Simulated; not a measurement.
## 1T (CdI2-type) SnS2

Method: r²SCANh (plane waves, PAW).

Numerical settings: plane-wave cutoff 520 eV, 9×9×4 k mesh (along the axes of the cell as run), Fermi–Dirac smearing 0.01 eV, scalar-relativistic PAW data made under PBE.

Cell (relaxed at this level):

```yaml
crystal:
  lattice:
    - [1.83121, -3.17175, 0.00000]
    - [1.83121, 3.17175, 0.00000]
    - [0.00000, 0.00000, 6.28496]
  atoms:
    - { symbol: Sn, position: [0.00000, 0.00000, 0.00000] }
    - { symbol: S, position: [0.33333, 0.66667, 0.23127] }
    - { symbol: S, position: [0.66667, 0.33333, 0.76873] }
```

| Quantity | Result |
|---|---|
| band gap | 2.51 eV |
| smallest direct gap on the k points sampled | 2.82 eV |
| direct gap at Γ | 3.31 eV |

Measured, for comparison: band gap 2.18 eV (temperature not stated, no zero-point or thermal correction, indirect; as tabulated in Gonzalez and Oleynik (2016), arXiv:1609.04381).

Note: the cell comes from a level without a dispersion term, which matters for the spacing of layers, chains or molecules; the cell has widely spaced layers and the level no dispersion term, so their spacing and the moduli can rest on weak binding.

Spin–orbit coupling is not included.

Computed values are for the static lattice.

The result took around 70 core-minutes (rough).
